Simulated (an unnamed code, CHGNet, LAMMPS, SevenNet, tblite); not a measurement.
**Ladder of methods for the elastic constant C12 of rock-salt PbSe**

Reference value: 19.3 GPa (measured, temperature not stated, not corrected to a static lattice; as tabulated in Oses et al. (2018), arXiv:1811.08464).

| level (code) | value (GPa) | cell (Å³/atom) | difference (%) |
|---|---|---|---|
| ionic model fan2014 (rigid ions, LAMMPS) | 16.4 | 28.16 | -15.0 |
| GFN2-xTB (tblite) | 1.71 | 28.90 | -91 |
| CHGNet 0.3.0 | 31.8 | 30.04 | +65 |
| SevenNet-0 | 13.5 | 30.12 | -30 |
| SevenNet-l3i5 | 17.7 | 30.08 | -8.3 |
| LDA (unnamed code) | 11.8 | 27.57 | -39 |
| PBE (unnamed code) | 12.4 | 30.05 | -36 |
| PBEsol (unnamed code) | 11.6 | 28.42 | -40 |
| r²SCAN (unnamed code) | 13.3 | 29.47 | -31 |

The reference's temperature isn't stated, so close values are not ranked against it. Off by more than 25 %, or 35 % on the side where a correction would as a rule narrow the miss (bounds picked here): GFN2-xTB (-91 %), CHGNet 0.3.0 (+65 %), PBEsol (-40 %), LDA (-39 %), PBE (-36 %), r²SCAN (-31 %), SevenNet-0 (-30 %).

The reference isn't brought to a static lattice, while the calculations are for one, so the differences are not the levels' errors alone.  Density-functional levels without +SOC have no spin–orbit coupling. GFN2-xTB: the method was fitted mainly to molecules. GFN2-xTB: the run uses a supercell at the zone centre in place of a k mesh. LDA: the solid has no gap at this level, which affects its response. Each level is taken at its own relaxed cell. Cutoffs and k meshes differ between the levels. The unnamed code's density-functional and Hartree–Fock values are scalar-relativistic unless marked +SOC, with PAW data made under PBE.

Empirical potentials (ionic model fan2014) are fitted to chosen data: where that held the value shown, agreement is built in, and what lay outside the fit can be far off. Machine-learned potentials (CHGNet 0.3.0, SevenNet-0, SevenNet-l3i5) are trained on DFT data: a solid inside that data is no test of them.

Differences are worked out from the printed values.

The unnamed code is a first-principles code.
